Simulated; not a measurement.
# AlSiH5 (singlet): one geometry, many settings at distance Al1–H4 along a hydrogen transfer = 1.714 Å

What do other methods and options give for AlSiH5 (singlet) at this geometry, and how long do they take?

Computed with an electronic-structure code, Gaussian basis. Level: the settings change from run to run.

7 further runs of the same task are left out: 1 for a known fault of the program, 6 that didn't finish.

## 1. What is computed

The geometry derives from fragments relaxed apart (PBE0/def2-TZVP) and kept rigid, so it is no stationary point. A hydrogen atom is moved between rigid fragments.

7 atoms, charge 0, spin multiplicity 1.

Atoms are counted from 1 here; the program's logs count them from 0.

Bond lengths: Al1–H2 1.586 Å, Al1–H3 1.586 Å, Al1–H4 1.714 Å, Si5–H6 1.526 Å, Si5–H7 1.526 Å. Angles: H2–Al1–H3 120.0°, H2–Al1–H4 120.0°, H3–Al1–H4 120.0°, H6–Si5–H7 91.2°.

Coordinates:

```xyz
7
AlH5Si
Al   -1.9868    0.0293    0.0000
H    -2.7797    1.4027    0.0000
H    -2.7797   -1.3441    0.0000
H    -0.2728    0.0293    0.0000
Si    1.9352    0.0293    0.0000
H     2.5474   -0.8450    1.0900
H     2.5474   -0.8450   -1.0900
```

## 2. CCSDT(Q)/6-31G*

in.yaml

```yaml
crystal:
  periodic: [false, false, false]
  atoms:
    - {symbol: Al, position_ang: [-1.986813, 0.029322, 0.000000]}
    - {symbol: H, position_ang: [-2.779737, 1.402706, 0.000000]}
    - {symbol: H, position_ang: [-2.779737, -1.344062, 0.000000]}
    - {symbol: H, position_ang: [-0.272813, 0.029322, 0.000000]}
    - {symbol: Si, position_ang: [1.935187, 0.029322, 0.000000]}
    - {symbol: H, position_ang: [2.547367, -0.844962, 1.090012]}
    - {symbol: H, position_ang: [2.547367, -0.844962, -1.090012]}
basis:
  gaussian: {orbitals: "6-31G*"}
magnetization: {spin_polarized: false}
hamiltonian: {xc: {name: r2SCAN}}
correlation: {method: ccsdt_q, electrons: outside_noble_gas}
scf: {omitted_lower_state_checks: [cluster_reference]}
```

Started as:

```console
> dft run in.yaml --threads 1 --pin off --events-out ev --progress --plain --max-ram 2393MiB
```

Log:

```text
Functional definition: r2SCAN
  name "r2SCAN"
  cite "Furness, Kaplan, Ning, Perdew & Sun, J. Phys. Chem. Lett. 11, 8208 (2020) doi:10.1021/acs.jpclett.0c02405"
  cite "Furness, Kaplan, Ning, Perdew & Sun, J. Phys. Chem. Lett. 11, 9248 (2020) doi:10.1021/acs.jpclett.0c03077"
  parent r2scan
  parameter k0 = 0.174
  parameter k1 = 0.065
  parameter a1 = 4.9479
  exchange = r2scan_x(k0 = k0, k1 = k1, a1 = a1)
  correlation = r2scan_c
these checks for a lower state are left out or cut short: cluster_reference
877 factors; integrals over basis functions are off by at most 2.4e-7 eV
mean field evaluation 1: about -14549.1677 eV, gradient 1.2e1 eV
mean field evaluation 2: about -14549.1574 eV, gradient 1.2e1 eV
mean field evaluation 4: about -14549.8017 eV, gradient 1.8e0 eV
mean field evaluation 8: about -14549.8233 eV, gradient 6.2e-3 eV
mean field evaluation 16: about -14549.8233 eV, gradient 4.3e-6 eV
mean field -14549.82332992 eV, -534.6961451501 hartree, gradient 4.3e-6 eV, S^2 0.000000; 0 other end points of the search recorded, 0 dependent functions left out
10 core orbitals not correlated: weight in the atoms' cores, before any rotation towards them, 1.000 or more for the frozen orbitals, at most 0.000 for the correlated occupied ones
reference -14519.68589622 eV, -533.5886148895 hartree; 6, 6 occupied and 32, 32 virtual orbitals, 877 factors
second order -3.67649448 eV of doubles, -0.23581397 eV of singles
cycle   1  -4.58533683 eV  change   -6.8e-1 eV  update   7.8e-2
cycle   2  -4.96605866 eV  change   -3.8e-1 eV  update   3.6e-2
cycle   3  -5.04636569 eV  change   -8.0e-2 eV  update   1.6e-2
cycle   4  -5.04977873 eV  change   -3.4e-3 eV  update   6.9e-3
cycle   5  -5.05236716 eV  change   -2.6e-3 eV  update   3.3e-3
cycle   6  -5.05248769 eV  change   -1.2e-4 eV  update   1.7e-3
cycle   7  -5.05188670 eV  change    6.0e-4 eV  update   8.9e-4
cycle   8  -5.05213771 eV  change   -2.5e-4 eV  update   3.9e-4
cycle   9  -5.05224065 eV  change   -1.0e-4 eV  update   1.8e-4
cycle  10  -5.05217515 eV  change    6.5e-5 eV  update   8.7e-5
cycle  11  -5.05214015 eV  change    3.5e-5 eV  update   4.9e-5
cycle  12  -5.05214658 eV  change   -6.4e-6 eV  update   2.8e-5
cycle  13  -5.05215702 eV  change   -1.0e-5 eV  update   1.7e-5
cycle  14  -5.05217202 eV  change   -1.5e-5 eV  update   8.6e-6
cycle  15  -5.05217807 eV  change   -6.1e-6 eV  update   3.9e-6
cycle  16  -5.05217926 eV  change   -1.2e-6 eV  update   1.8e-6
cycle  17  -5.05217941 eV  change   -1.5e-7 eV  update   8.3e-7
perturbative correction -0.00403151 eV, -0.0001481552 hartree
Total energy: -14524.74210714 eV, -533.7744272136 hartree
Checks for a lower state left out: cluster_reference
```

It took 7.5 s on 1 thread of AMD EPYC 9B14, shared host.

From the report: correlation -5.0562 eV; T1 0.019; largest double amplitude 0.10. The orbitals are Kohn-Sham ones, so correlation energy and T1 don't compare with those on Hartree-Fock orbitals.

## 3. MP2 on RHF/cc-pVDZ

in.yaml, as its differences from that of step 2:

```diff
@@ -11,6 +11,4 @@
 basis:
-  gaussian: {orbitals: "6-31G*"}
+  gaussian: {orbitals: cc-pVDZ}
 magnetization: {spin_polarized: false}
-hamiltonian: {xc: {name: r2SCAN}}
-correlation: {method: ccsdt_q, electrons: outside_noble_gas}
-scf: {omitted_lower_state_checks: [cluster_reference]}
+correlation: {method: mp2, electrons: all}
```

The command is unchanged.

Log:

```text
Functional definition: HF
  name "HF"
  cite "Fock, Z. Phys. 61, 126 (1930) doi:10.1007/BF01340294"
  parent pbe
  exchange = exact_x
  correlation = 0
579 factors; integrals over basis functions are off by at most 1.4e-3 eV
mean field evaluation 1: about -14520.0876 eV, gradient 1.1e1 eV
mean field evaluation 2: about -14520.0897 eV, gradient 1.1e1 eV
mean field evaluation 4: about -14521.0184 eV, gradient 6.1e-1 eV
mean field evaluation 8: about -14521.0220 eV, gradient 2.5e-4 eV
mean field -14521.02199890 eV, -533.6377157572 hartree, gradient 5.9e-7 eV, S^2 0.000000; 0 other end points of the search recorded, 0 dependent functions left out; unrestricted orbitals would lower it
reference -14521.02199890 eV, -533.6377157572 hartree; 16, 16 occupied and 45, 45 virtual orbitals, 579 factors
second order -4.98755291 eV of doubles, -0.00000000 eV of singles
Total energy: -14526.00955181 eV, -533.8210049460 hartree
```

Wall time 0.36 s (1 thread of AMD EPYC 9B14, shared host).

## 4. CCSD on RHF/6-31G*

in.yaml, as its differences from that of step 3:

```diff
@@ -11,4 +11,6 @@
 basis:
-  gaussian: {orbitals: cc-pVDZ}
+  gaussian: {orbitals: "6-31G*"}
 magnetization: {spin_polarized: false}
-correlation: {method: mp2, electrons: all}
+correlation: {method: ccsd, electrons: outside_noble_gas}
+scf: {lower_state_search: off}
+output: {forces: true}
```

Launched as before.

Log:

```text
Functional definition: HF
  name "HF"
  cite "Fock, Z. Phys. 61, 126 (1930) doi:10.1007/BF01340294"
  parent pbe
  exchange = exact_x
  correlation = 0
these checks for a lower state are left out or cut short: starts, cluster_reference, orbital_swaps, neighbouring_geometries, increment
490 factors; integrals over basis functions are off by at most 6.8e-4 eV
mean field evaluation 1: about -14519.2168 eV, gradient 1.1e1 eV
mean field evaluation 2: about -14519.2232 eV, gradient 1.1e1 eV
mean field evaluation 4: about -14520.0917 eV, gradient 6.0e-1 eV
mean field evaluation 8: about -14520.0954 eV, gradient 3.4e-4 eV
mean field -14520.09538280 eV, -533.6036632437 hartree, gradient 8.6e-7 eV, S^2 0.000000; 0 other end points of the search recorded, 0 dependent functions left out; unrestricted orbitals would lower it
10 core orbitals not correlated: weight in the atoms' cores, before any rotation towards them, 1.000 or more for the frozen orbitals, at most 0.000 for the correlated occupied ones
reference -14520.09538280 eV, -533.6036632437 hartree; 6, 6 occupied and 32, 32 virtual orbitals, 490 factors
second order -3.42252844 eV of doubles, -0.00000000 eV of singles
cycle   1  -4.19686477 eV  change   -7.7e-1 eV  update   8.0e-2
cycle   2  -4.57196509 eV  change   -3.8e-1 eV  update   3.4e-2
cycle   3  -4.58668858 eV  change   -1.5e-2 eV  update   9.5e-3
cycle   4  -4.58696303 eV  change   -2.7e-4 eV  update   4.1e-3
cycle   5  -4.58807884 eV  change   -1.1e-3 eV  update   2.0e-3
cycle   6  -4.58801842 eV  change    6.0e-5 eV  update   9.6e-4
cycle   7  -4.58777533 eV  change    2.4e-4 eV  update   5.4e-4
cycle   8  -4.58799442 eV  change   -2.2e-4 eV  update   2.7e-4
cycle   9  -4.58799403 eV  change    3.8e-7 eV  update   1.2e-4
cycle  10  -4.58795210 eV  change    4.2e-5 eV  update   5.0e-5
cycle  11  -4.58794605 eV  change    6.0e-6 eV  update   2.1e-5
cycle  12  -4.58794763 eV  change   -1.6e-6 eV  update   7.7e-6
cycle  13  -4.58795429 eV  change   -6.7e-6 eV  update   2.5e-6
the calculation of the forces begins
Total energy: -14524.68333709 eV, -533.7722674541 hartree
Atom 0 at    -1.986813     0.029322     0.000000 Å, force     0.880812    -0.110485     0.000000 eV/Å
Atom 1 at    -2.779737     1.402706     0.000000 Å, force     0.035377     0.152076    -0.000000 eV/Å
Atom 2 at    -2.779737    -1.344062     0.000000 Å, force    -0.028365    -0.151296     0.000000 eV/Å
Atom 3 at    -0.272813     0.029322     0.000000 Å, force    -1.133633    -0.258510     0.000000 eV/Å
Atom 4 at     1.935187     0.029322     0.000000 Å, force     0.879653     0.954208    -0.000000 eV/Å
Atom 5 at     2.547367    -0.844962     1.090012 Å, force    -0.316922    -0.292996     0.170801 eV/Å
Atom 6 at     2.547367    -0.844962    -1.090012 Å, force    -0.316922    -0.292996    -0.170801 eV/Å
Dipole moment:    -0.348284    -0.068273     0.000000 e Å
Checks for a lower state left out: starts, cluster_reference, orbital_swaps, neighbouring_geometries, increment
```

It took 0.78 s on 1 thread of AMD EPYC 9B14, shared host.

From the report: correlation -4.5880 eV; T1 0.016; largest double amplitude 0.09.

## 5. CCSD on UHF/cc-pVDZ

in.yaml, as its differences from that of step 4:

```diff
@@ -11,6 +11,6 @@
 basis:
-  gaussian: {orbitals: "6-31G*"}
-magnetization: {spin_polarized: false}
+  gaussian: {orbitals: cc-pVDZ}
+magnetization: {spin_polarized: true, initial_magnetization: 0}
 correlation: {method: ccsd, electrons: outside_noble_gas}
-scf: {lower_state_search: off}
-output: {forces: true}
+accuracy: high
+scf: {lower_state_search: light}
```

The command is unchanged.

Log:

```text
Functional definition: HF
  name "HF"
  cite "Fock, Z. Phys. 61, 126 (1930) doi:10.1007/BF01340294"
  parent pbe
  exchange = exact_x
  correlation = 0
1330 factors; integrals over basis functions are off by at most 4.0e-9 eV
mean field evaluation 1: about -14520.0828 eV, gradient 8.0e0 eV
mean field evaluation 2: about -14520.0881 eV, gradient 8.0e0 eV
mean field evaluation 4: about -14521.0185 eV, gradient 4.3e-1 eV
mean field evaluation 8: about -14521.0221 eV, gradient 3.3e-4 eV
mean field evaluation 16: about -14521.0540 eV, gradient 6.4e-2 eV
mean field evaluation 32: about -14521.0221 eV, gradient 2.4e-3 eV
mean field evaluation 64: about -14519.5081 eV, gradient 1.3e-2 eV
mean field evaluation 96: about -14519.5079 eV, gradient 9.3e-2 eV
mean field evaluation 128: about -14518.0207 eV, gradient 9.7e-3 eV
mean field evaluation 160: about -14519.5073 eV, gradient 1.4e-1 eV
mean field evaluation 192: about -14519.5092 eV, gradient 2.6e-1 eV
mean field -14521.05427153 eV, -533.6389017548 hartree, gradient 1.2e-8 eV, S^2 0.254654; 6 other end points of the search recorded, 0 dependent functions left out
determinant -14521.05427153 eV, -533.6389017548 hartree, with singles and doubles -14527.04950985 eV, -533.8592226993 hartree
determinant -14519.50805784 eV, -533.5820794497 hartree, with singles and doubles -14525.31910466 eV, -533.7956314813 hartree
determinant -14518.02066328 eV, -533.5274187078 hartree, with singles and doubles -14523.78585434 eV, -533.7392855714 hartree
determinant -14521.02206496 eV, -533.6377181848 hartree, with singles and doubles -14527.07191079 eV, -533.8600459186 hartree
determinant -14521.05427153 eV, -533.6389017548 hartree, with singles and doubles -14527.06357776 eV, -533.8597396852 hartree
determinant -14521.02206496 eV, -533.6377181848 hartree, with singles and doubles -14527.07177426 eV, -533.8600409011 hartree
mean field evaluation 224: about -14521.0221 eV, gradient 8.4e-8 eV
10 core orbitals not correlated: weight in the atoms' cores, before any rotation towards them, 1.000 or more for the frozen orbitals, at most 0.000 for the correlated occupied ones
reference -14521.02206496 eV, -533.6377181848 hartree; 6, 6 occupied and 45, 45 virtual orbitals, 1330 factors
second order -4.66242708 eV of doubles, -0.00000000 eV of singles
cycle   1  -6.04970798 eV  change    1.3e-6 eV  update   1.0e-6
cycle   2  -6.04970746 eV  change    5.2e-7 eV  update   5.3e-7
cycle   3  -6.04970700 eV  change    4.6e-7 eV  update   2.9e-7
cycle   4  -6.04970696 eV  change    3.6e-8 eV  update   9.1e-8
cycle   5  -6.04970695 eV  change    1.3e-8 eV  update   4.4e-8
cycle   6  -6.04970693 eV  change    1.9e-8 eV  update   2.8e-8
cycle   7  -6.04970691 eV  change    2.1e-8 eV  update   1.6e-7
cycle   8  -6.04970696 eV  change   -5.1e-8 eV  update   7.3e-8
cycle   9  -6.04970697 eV  change   -1.3e-8 eV  update   2.3e-8
cycle  10  -6.04970697 eV  change  -3.5e-10 eV  update   9.4e-9
cycle  11  -6.04970697 eV  change    2.4e-9 eV  update   3.4e-9
cycle  12  -6.04970697 eV  change    1.0e-9 eV  update   1.8e-9
cycle  13  -6.04970697 eV  change  -4.1e-11 eV  update  8.4e-10
Total energy: -14527.07177193 eV, -533.8600408153 hartree
```

Wall time 12 s (1 thread of AMD EPYC 9B14, shared host); peak memory 0.3 GiB.

From the report: ⟨S²⟩ of the determinant 0.000 (pure singlet: 0.00); correlation -6.0497 eV; T1 0.013; largest double amplitude 0.09.

## 6. CCSD(T)/6-31G*

in.yaml, as its differences from that of step 5:

```diff
@@ -11,6 +11,5 @@
 basis:
-  gaussian: {orbitals: cc-pVDZ}
-magnetization: {spin_polarized: true, initial_magnetization: 0}
-correlation: {method: ccsd, electrons: outside_noble_gas}
-accuracy: high
-scf: {lower_state_search: light}
+  gaussian: {orbitals: "6-31G*"}
+magnetization: {spin_polarized: false}
+hamiltonian: {xc: {name: B3LYP}}
+correlation: {method: ccsd_t, electrons: all}
```

Launched as before.

Log:

```text
Functional definition: B3LYP
  name "B3LYP"
  cite "Stephens, Devlin, Chabalowski & Frisch, J. Phys. Chem. 98, 11623 (1994) doi:10.1021/j100096a001"
  cite "Becke, Phys. Rev. A 38, 3098 (1988) doi:10.1103/PhysRevA.38.3098"
  cite "Lee, Yang & Parr, Phys. Rev. B 37, 785 (1988) doi:10.1103/PhysRevB.37.785"
  cite "Vosko, Wilk & Nusair, Can. J. Phys. 58, 1200 (1980) doi:10.1139/p80-159"
  parameter a0 = 0.2
  parameter ax = 0.72
  parameter ac = 0.81
  exchange = (1 - a0 - ax)*slater_x + ax*b88_x + a0*exact_x
  correlation = (1 - ac)*vwn_rpa_c + ac*lyp_c
490 factors; integrals over basis functions are off by at most 6.8e-4 eV
mean field evaluation 1: about -14552.4362 eV, gradient 1.2e1 eV
mean field evaluation 2: about -14552.4313 eV, gradient 1.2e1 eV
mean field evaluation 4: about -14553.0811 eV, gradient 1.0e0 eV
mean field evaluation 8: about -14553.0868 eV, gradient 5.6e-3 eV
mean field evaluation 16: about -14553.0868 eV, gradient 2.0e-6 eV
mean field -14553.08684851 eV, -534.8160772462 hartree, gradient 2.0e-6 eV, S^2 0.000000; 0 other end points of the search recorded, 0 dependent functions left out
reference -14519.66053997 eV, -533.5876830644 hartree; 16, 16 occupied and 32, 32 virtual orbitals, 490 factors
second order -4.22689356 eV of doubles, -0.34251004 eV of singles
cycle   1  -5.19637664 eV  change   -6.3e-1 eV  update   7.0e-2
cycle   2  -5.48684462 eV  change   -2.9e-1 eV  update   2.8e-2
cycle   3  -5.51540927 eV  change   -2.9e-2 eV  update   9.4e-3
cycle   4  -5.51552402 eV  change   -1.1e-4 eV  update   4.3e-3
cycle   5  -5.51630019 eV  change   -7.8e-4 eV  update   1.5e-3
cycle   6  -5.51639910 eV  change   -9.9e-5 eV  update   6.3e-4
cycle   7  -5.51624704 eV  change    1.5e-4 eV  update   2.1e-4
cycle   8  -5.51630565 eV  change   -5.9e-5 eV  update   9.1e-5
cycle   9  -5.51631838 eV  change   -1.3e-5 eV  update   4.7e-5
cycle  10  -5.51629532 eV  change    2.3e-5 eV  update   2.8e-5
perturbative correction -0.12212092 eV, -0.0044878612 hartree
Total energy: -14525.29895621 eV, -533.7948910395 hartree
```

It took 1.5 s on 1 thread of AMD EPYC 9B14, shared host.

From the report: correlation -5.6384 eV; T1 0.010; largest double amplitude 0.09. The orbitals are Kohn-Sham ones, so correlation energy and T1 don't compare with those on Hartree-Fock orbitals.

## 7. CCSD on RHF/6-31++G**

in.yaml, as its differences from that of step 6:

```diff
@@ -11,5 +11,5 @@
 basis:
-  gaussian: {orbitals: "6-31G*"}
+  gaussian: {orbitals: "6-31++G**"}
 magnetization: {spin_polarized: false}
-hamiltonian: {xc: {name: B3LYP}}
-correlation: {method: ccsd_t, electrons: all}
+correlation: {method: ccsd, electrons: outside_noble_gas}
+accuracy: high
```

The command is unchanged.

Log:

```text
Functional definition: HF
  name "HF"
  cite "Fock, Z. Phys. 61, 126 (1930) doi:10.1007/BF01340294"
  parent pbe
  exchange = exact_x
  correlation = 0
1491 factors; integrals over basis functions are off by at most 3.8e-9 eV
mean field evaluation 1: about -14519.2998 eV, gradient 1.2e1 eV
mean field evaluation 2: about -14519.3062 eV, gradient 1.2e1 eV
mean field evaluation 4: about -14520.3134 eV, gradient 6.4e-1 eV
mean field evaluation 8: about -14520.3173 eV, gradient 4.3e-4 eV
mean field evaluation 16: about -14520.3083 eV, gradient 1.5e-1 eV
mean field -14520.31734029 eV, -533.6118200310 hartree, gradient 1.9e-8 eV, S^2 0.000000; 0 other end points of the search recorded, 0 dependent functions left out; unrestricted orbitals would lower it
10 core orbitals not correlated: weight in the atoms' cores, before any rotation towards them, 1.000 or more for the frozen orbitals, at most 0.000 for the correlated occupied ones
reference -14520.31734029 eV, -533.6118200310 hartree; 6, 6 occupied and 60, 60 virtual orbitals, 1491 factors
second order -4.33382392 eV of doubles, -0.00000000 eV of singles
cycle   1  -5.16663888 eV  change   -8.3e-1 eV  update   7.6e-2
cycle   2  -5.52297931 eV  change   -3.6e-1 eV  update   3.1e-2
cycle   3  -5.53731588 eV  change   -1.4e-2 eV  update   9.5e-3
cycle   4  -5.53685810 eV  change    4.6e-4 eV  update   4.4e-3
cycle   5  -5.53723456 eV  change   -3.8e-4 eV  update   2.1e-3
cycle   6  -5.53717950 eV  change    5.5e-5 eV  update   1.1e-3
cycle   7  -5.53711673 eV  change    6.3e-5 eV  update   6.1e-4
cycle   8  -5.53730117 eV  change   -1.8e-4 eV  update   2.9e-4
cycle   9  -5.53725943 eV  change    4.2e-5 eV  update   1.2e-4
cycle  10  -5.53722168 eV  change    3.8e-5 eV  update   4.8e-5
cycle  11  -5.53722351 eV  change   -1.8e-6 eV  update   1.8e-5
cycle  12  -5.53722667 eV  change   -3.2e-6 eV  update   7.0e-6
cycle  13  -5.53723150 eV  change   -4.8e-6 eV  update   2.5e-6
cycle  14  -5.53723148 eV  change    2.1e-8 eV  update   8.3e-7
cycle  15  -5.53723108 eV  change    4.0e-7 eV  update   3.4e-7
cycle  16  -5.53723088 eV  change    2.0e-7 eV  update   1.4e-7
cycle  17  -5.53723079 eV  change    8.8e-8 eV  update   6.9e-8
cycle  18  -5.53723081 eV  change   -1.5e-8 eV  update   4.2e-8
cycle  19  -5.53723081 eV  change   -6.1e-9 eV  update   3.7e-8
cycle  20  -5.53723082 eV  change   -8.6e-9 eV  update   2.8e-8
cycle  21  -5.53723089 eV  change   -7.2e-8 eV  update   1.1e-7
cycle  22  -5.53723091 eV  change   -1.9e-8 eV  update   3.4e-8
cycle  23  -5.53723092 eV  change   -3.7e-9 eV  update   1.2e-8
cycle  24  -5.53723092 eV  change   -1.1e-9 eV  update   5.6e-9
cycle  25  -5.53723092 eV  change   -1.3e-9 eV  update   3.1e-9
cycle  26  -5.53723092 eV  change  -3.5e-10 eV  update   1.6e-9
cycle  27  -5.53723092 eV  change   1.0e-10 eV  update  8.1e-10
Total energy: -14525.85457121 eV, -533.8153095140 hartree
```

Run time: 2.8 s. Hardware: 1 thread of AMD EPYC 9B14, shared host; peak memory 0.31 GiB.

From the report: correlation -5.5372 eV; T1 0.014; largest double amplitude 0.07.

(Part 1 of 2 ends here.)
